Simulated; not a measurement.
In LDA in a plane-wave PAW code, Ag in the fcc (Cu type) structure (Fm-3m) relaxes to a = 4.002 Å. Ag has 12 nearest neighbours from 2.83 Å (cuboctahedral).

Electronic character: metallic (no gap).

The bulk modulus is 138 GPa. The relaxed-ion elastic constants in GPa are C11 = 167, C12 = 125, C44 = 59.7. The elastic constants imply a Debye temperature near 250 K. The phonon dispersion is stable (no imaginary branch).

Measured, for comparison: a (Å) 4.062 [static lattice; 0 K; as given in Daniel Mejia-Rodriguez, S. B. Trickey, Physical review. B. (2018), arXiv:1807.09216] against 4.002; B₀ (GPa) 110 [static lattice; 0 K; as given in H. Levämäki, M. P. J. Punkkinen, K. Kokko et al., Physical Review B (2014), arXiv:1402.3671] against 138; C11 (GPa) 131 [0 K or low temperature; 0 K; as given in Changle Li, Song Lu, Levente Vitos, Scripta Materialia (2021), arXiv:2102.01972] against 167. The calculation is for a static lattice.

The cell keeps a stress of up to 0.2 GPa. The cell was relaxed with LDA under the symmetry of its start. The run is not spin-polarised. As this level gives no gap, shear constants depend on the k-mesh and smearing (Fermi–Dirac, 0.1 eV here). As this level gives no gap, phonon frequencies hold no LO–TO term and depend on the k-mesh and smearing (Fermi–Dirac, 0.1 eV here). Spin–orbit coupling is left out wherever it is not named.

Potentials: the earlier of the program's two PAW sets. The files were generated under PBE; for other functionals the program regenerates the frozen cores, and for LDA and PBEsol the local potential too.
